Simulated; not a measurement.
# SiNH (singlet): wave-function methods side by side at scale of all distances = 0.887, 6-31G, part 2 of 2

Gaussian basis; 6-31G, core rule «outside noble gas», up to 6 orbitals frozen.

## Step 9: CASSCF and MRCISD+Q, 2 electrons in 2 orbitals

Input file in.yaml:

```yaml
crystal:
  periodic: [false, false, false]
  atoms:
    - {symbol: Si, position_ang: [0.000000, 0.000000, 1.209540]}
    - {symbol: N, position_ang: [0.000000, 0.000000, -0.161440]}
    - {symbol: H, position_ang: [0.000000, 0.000000, -1.048100]}
basis:
  gaussian: {orbitals: 6-31G}
correlation: {method: fic_mrcisd_q, electrons: outside_noble_gas, active_space: {window: {electrons: 2, orbitals: 2}}}
```

Command:

```sh
$ dft run in.yaml --threads 1 --pin off --events-out ev --progress --plain --max-ram 2393MiB
```

The program printed, cut to the lines that bear on the results:

```text
Functional definition: HF
  name "HF"
  cite "Fock, Z. Phys. 61, 126 (1930) doi:10.1007/BF01340294"
  parent pbe
[...]
307 factors; integrals over basis functions are off by at most 1.9e-4 eV
[...]
mean field -9355.27072041 eV, -343.7998577448 hartree, gradient 2.1e-6 eV, S^2 0.000000; 0 other end points of the search recorded, 0 dependent functions left out
reference -9355.27072041 eV, -343.7998577448 hartree; 11, 11 occupied and 13, 13 virtual orbitals, 307 factors
state -9355.75963232 eV, -343.8178249262 hartree
contracted CI cycle   1: correlation 0.00000000 eV, 0.0000000000 hartree, residual 1.61e1 eV
contracted CI cycle   2: correlation -3.44454115 eV, -0.1265845524 hartree, residual 3.66e0 eV
contracted CI cycle   3: correlation -3.70436826 eV, -0.1361330228 hartree, residual 1.10e0 eV
contracted CI cycle   4: correlation -3.72869972 eV, -0.1370271872 hartree, residual 3.55e-1 eV
contracted CI cycle   5: correlation -3.73187667 eV, -0.1371439379 hartree, residual 1.30e-1 eV
contracted CI cycle   6: correlation -3.73225988 eV, -0.1371580208 hartree, residual 4.49e-2 eV
contracted CI cycle   7: correlation -3.73230481 eV, -0.1371596720 hartree, residual 1.72e-2 eV
contracted CI cycle   8: correlation -3.73231133 eV, -0.1371599115 hartree, residual 6.21e-3 eV
contracted CI cycle   9: correlation -3.73231213 eV, -0.1371599408 hartree, residual 2.15e-3 eV
contracted CI cycle  10: correlation -3.73231222 eV, -0.1371599442 hartree, residual 7.39e-4 eV
state -9355.75963232 eV, -343.8178249262 hartree; corrected -9359.77163969 eV, -343.9652634776 hartree
Total energy: -9359.77163969 eV, -343.9652634776 hartree
```

Wall time 3.7 s (1 thread of Intel Xeon at 2.50GHz, shared host).

From the report: 4 determinants; active occupations 1.96, 0.04.

## Step 10: CASSCF and NEVPT2, 2 electrons in 2 orbitals

in.yaml: that of step 9 with these lines changed.

```diff
@@ -8,2 +8,2 @@
   gaussian: {orbitals: 6-31G}
-correlation: {method: fic_mrcisd_q, electrons: outside_noble_gas, active_space: {window: {electrons: 2, orbitals: 2}}}
+correlation: {method: sc_nevpt2, electrons: outside_noble_gas, active_space: {window: {electrons: 2, orbitals: 2}}}
```

The command is unchanged.

The program printed:

```text
Functional definition: HF
  name "HF"
  cite "Fock, Z. Phys. 61, 126 (1930) doi:10.1007/BF01340294"
  parent pbe
  exchange = exact_x
  correlation = 0
307 factors; integrals over basis functions are off by at most 1.9e-4 eV
mean field evaluation 1: about -9351.6654 eV, gradient 4.0e1 eV
mean field evaluation 2: about -9351.6727 eV, gradient 4.0e1 eV
mean field evaluation 4: about -9355.2538 eV, gradient 1.9e0 eV
mean field evaluation 8: about -9355.2707 eV, gradient 1.5e-5 eV
mean field -9355.27072041 eV, -343.7998577448 hartree, gradient 2.1e-6 eV, S^2 0.000000; 0 other end points of the search recorded, 0 dependent functions left out
reference -9355.27072041 eV, -343.7998577448 hartree; 11, 11 occupied and 13, 13 virtual orbitals, 307 factors
state -9355.75963232 eV, -343.8178249262 hartree
state -9355.75963232 eV, -343.8178249262 hartree; corrected -9359.50202776 eV, -343.9553554217 hartree
Total energy: -9359.50202776 eV, -343.9553554217 hartree
```

Run time: 2.2 s. Hardware: 1 thread of Intel Xeon at 2.50GHz, shared host.

From the report: 4 determinants; active occupations 1.96, 0.04.

## Step 11: CASSCF and MRCISD+Q, 10 electrons in 9 orbitals

in.yaml: that of step 10 with these lines changed.

```diff
@@ -8,2 +8,2 @@
   gaussian: {orbitals: 6-31G}
-correlation: {method: sc_nevpt2, electrons: outside_noble_gas, active_space: {window: {electrons: 2, orbitals: 2}}}
+correlation: {method: fic_mrcisd_q, electrons: outside_noble_gas, active_space: {window: {electrons: 10, orbitals: 9}, shells: [{species: H, l: s, shell: 1}, {species: "N", l: s, shell: 2}, {species: "N", l: p, shell: 2}, {species: Si, l: s, shell: 3}, {species: Si, l: p, shell: 3}]}}
```

The command is unchanged.

The program printed, cut to the lines that bear on the results:

```text
Functional definition: HF
  name "HF"
  cite "Fock, Z. Phys. 61, 126 (1930) doi:10.1007/BF01340294"
  parent pbe
[...]
503 factors; integrals over basis functions are off by at most 5.2e-8 eV
[...]
mean field -9355.27076149 eV, -343.7998592546 hartree, gradient 2.5e-6 eV, S^2 0.000000; 0 other end points of the search recorded, 0 dependent functions left out
reference -9355.27076149 eV, -343.7998592546 hartree; 11, 11 occupied and 13, 13 virtual orbitals, 503 factors
state -9358.63507779 eV, -343.9234955981 hartree
contracted CI cycle   1: correlation 0.00000000 eV, 0.0000000000 hartree, residual 7.72e0 eV
contracted CI cycle   2: correlation -1.04121475 eV, -0.0382639364 hartree, residual 2.23e0 eV
contracted CI cycle   3: correlation -1.11836287 eV, -0.0410990775 hartree, residual 5.65e-1 eV
contracted CI cycle   4: correlation -1.12303799 eV, -0.0412708850 hartree, residual 1.48e-1 eV
contracted CI cycle   5: correlation -1.12338412 eV, -0.0412836050 hartree, residual 3.72e-2 eV
contracted CI cycle   6: correlation -1.12340358 eV, -0.0412843200 hartree, residual 9.75e-3 eV
contracted CI cycle   7: correlation -1.12340493 eV, -0.0412843699 hartree, residual 2.74e-3 eV
contracted CI cycle   8: correlation -1.12340504 eV, -0.0412843739 hartree, residual 7.23e-4 eV
state -9358.63507779 eV, -343.9234955981 hartree; corrected -9359.78705958 eV, -343.9658301481 hartree
Total energy: -9359.78705958 eV, -343.9658301481 hartree
Checks for a lower state left out: starts, orbital_swaps
```

Wall time 18 s (1 thread of Intel Xeon at 2.50GHz, shared host); peak memory 0.33 GiB.

From the report: 4,076 determinants; active occupations 2.00, 1.98, 1.98, 1.96, 1.96, 0.04, 0.04, 0.02, 0.02.

## Step 12: CASSCF and NEVPT2, 10 electrons in 9 orbitals

Input file in.yaml:

```yaml
crystal:
  periodic: [false, false, false]
  atoms:
    - {symbol: Si, position_ang: [0.000000, 0.000000, 1.209540]}
    - {symbol: N, position_ang: [0.000000, 0.000000, -0.161440]}
    - {symbol: H, position_ang: [0.000000, 0.000000, -1.048100]}
basis:
  gaussian: {orbitals: 6-31G}
correlation: {method: sc_nevpt2, electrons: outside_noble_gas, active_space: {window: {electrons: 10, orbitals: 9}, shells: [{species: H, l: s, shell: 1}, {species: "N", l: s, shell: 2}, {species: "N", l: p, shell: 2}, {species: Si, l: s, shell: 3}, {species: Si, l: p, shell: 3}]}}
```

Same command.

The program printed:

```text
Functional definition: HF
  name "HF"
  cite "Fock, Z. Phys. 61, 126 (1930) doi:10.1007/BF01340294"
  parent pbe
  exchange = exact_x
  correlation = 0
503 factors; integrals over basis functions are off by at most 5.2e-8 eV
mean field evaluation 1: about -9351.6651 eV, gradient 4.0e1 eV
mean field evaluation 2: about -9351.6727 eV, gradient 4.0e1 eV
mean field evaluation 4: about -9355.2539 eV, gradient 1.9e0 eV
mean field evaluation 8: about -9355.2708 eV, gradient 1.5e-5 eV
mean field -9355.27076149 eV, -343.7998592546 hartree, gradient 2.5e-6 eV, S^2 0.000000; 0 other end points of the search recorded, 0 dependent functions left out
reference -9355.27076149 eV, -343.7998592546 hartree; 11, 11 occupied and 13, 13 virtual orbitals, 503 factors
state -9358.63507779 eV, -343.9234955981 hartree
state -9358.63507779 eV, -343.9234955981 hartree; corrected -9359.41127091 eV, -343.9520201690 hartree
Total energy: -9359.41127091 eV, -343.9520201690 hartree
Checks for a lower state left out: starts, orbital_swaps
```

Wall time 11 s (1 thread of Intel Xeon at 2.50GHz, shared host).

From the report: 4,076 determinants; active occupations 2.00, 1.98, 1.98, 1.96, 1.96, 0.04, 0.04, 0.02, 0.02.

## Step 13: Full CI

Input file in.yaml:

```yaml
crystal:
  periodic: [false, false, false]
  atoms:
    - {symbol: Si, position_ang: [0.000000, 0.000000, 1.209540]}
    - {symbol: N, position_ang: [0.000000, 0.000000, -0.161440]}
    - {symbol: H, position_ang: [0.000000, 0.000000, -1.048100]}
basis:
  gaussian: {orbitals: 6-31G}
correlation: {method: fci, electrons: outside_noble_gas}
```

The command is unchanged.

The program printed:

```text
Functional definition: HF
  name "HF"
  cite "Fock, Z. Phys. 61, 126 (1930) doi:10.1007/BF01340294"
  parent pbe
  exchange = exact_x
  correlation = 0
503 factors; integrals over basis functions are off by at most 5.2e-8 eV
mean field evaluation 1: about -9351.6651 eV, gradient 4.0e1 eV
mean field evaluation 2: about -9351.6727 eV, gradient 4.0e1 eV
mean field evaluation 4: about -9355.2539 eV, gradient 1.9e0 eV
mean field evaluation 8: about -9355.2708 eV, gradient 1.5e-5 eV
mean field -9355.27076149 eV, -343.7998592546 hartree, gradient 2.5e-6 eV, S^2 0.000000; 0 other end points of the search recorded, 0 dependent functions left out
6 core orbitals not correlated: weight in the atoms' cores, before any rotation towards them, 1.000 or more for the frozen orbitals, at most 0.000 for the correlated occupied ones
reference -9355.27076149 eV, -343.7998592546 hartree; 5, 5 occupied and 13, 13 virtual orbitals, 503 factors
state -9359.86187215 eV, -343.9685794593 hartree
Total energy: -9359.86187215 eV, -343.9685794593 hartree
```

Run time: 4.7 min. Hardware: 1 thread of Intel Xeon at 2.50GHz, shared host; peak memory 1.2 GiB.

From the report: 18,367,552 determinants, symmetry A1.

## Step 14: How many determinants matter

Natural occupations of the FCI state about the gap (report; correlated orbitals 1 to 10): 1.985, 1.976, 1.948, 1.943, 1.943, 0.063, 0.063, 0.023, 0.018, 0.009. The count of effectively unpaired electrons, Σ n²(2 − n)², is 0.07; a single determinant of this spin has 0.

## Step 15: Misses and costs

The yardstick is full CI for this spin, exact in this basis with these frozen cores. Rows without a time come out of other runs: HF, MP2 and CCSD of CCSD(T), CCSDT of CCSDT(Q), CASSCF and MRCISD of the multireference runs.

Differences are taken before rounding.

```csv
method,energy from the lowest RHF (kJ/mol),from FCI (kJ/mol),time
RHF,0.0,+443.0,
RMP2,-406.1,+36.9,
CISD,-399.1,+43.9,1.9 s
RCCSD,-426.1,+16.9,
RCCSD(T),-440.3,+2.7,1.1 s
BCCD(T),-440.4,+2.6,1.4 s
RCCSDT,-441.4,+1.6,
CISDTQ,-440.4,+2.6,9 s
RCCSDT(Q),-443.1,-0.2,3.4 s
RCCSDTQ,-442.9,+0.1,24 s
CASSCF pair,-47.2,+395.8,
NEVPT2 pair,-408.3,+34.7,2.2 s
MRCISD pair,-407.3,+35.7,
MRCISD+Q pair,-434.3,+8.7,3.7 s
CASSCF valence,-324.6,+118.4,
NEVPT2 valence,-399.5,+43.5,11 s
MRCISD valence,-433.0,+10.0,
MRCISD+Q valence,-435.8,+7.2,18 s
FCI,-443.0,0,4.7 min
```

Among the levels timed on like hardware and quicker than the yardstick, those that no quicker one beats, quickest first: RCCSD(T) (1.1 s, +2.7 kJ/mol); BCCD(T) (1.4 s, +2.6 kJ/mol); RCCSDT(Q) (3.4 s, -0.2 kJ/mol); RCCSDTQ (24 s, +0.1 kJ/mol).

## Step 16: What came out

What follows sums up all 2 parts.

```
                         quantity                                                  value
         FCI below the RHF energy                                             -4.5912 eV
                    RMP2 from FCI                                           +36.9 kJ/mol
                   RCCSD from FCI                                           +16.9 kJ/mol
                RCCSD(T) from FCI                                            +2.7 kJ/mol
               RCCSDT(Q) from FCI                                            -0.2 kJ/mol
             NEVPT2 pair from FCI                                           +34.7 kJ/mol
           MRCISD+Q pair from FCI                                            +8.7 kJ/mol
          NEVPT2 valence from FCI                                           +43.5 kJ/mol
levels within 1 kcal/mol (43 meV)  RCCSD(T), BCCD(T), RCCSDT, CISDTQ, RCCSDT(Q), RCCSDTQ
                    T1 diagnostic                                                  0.021
   effectively unpaired electrons                                                   0.07
```

What this shows: RCCSD(T) misses by +2.7 kJ/mol, 0.6 % of the correlation energy. One determinant dominates. Of the multireference levels listed MRCISD+Q valence comes nearest in total energy (+7.2 kJ/mol), which doesn't show that its space is the better one. These misses are within one basis, not against nature.

RCCSDTQ reaches 0.1 kJ/mol from the reference in 24 s, where FCI took 4.7 min; the quickest level in the cost chart, RCCSD(T), takes 1.1 s and misses by 2.7 kJ/mol.
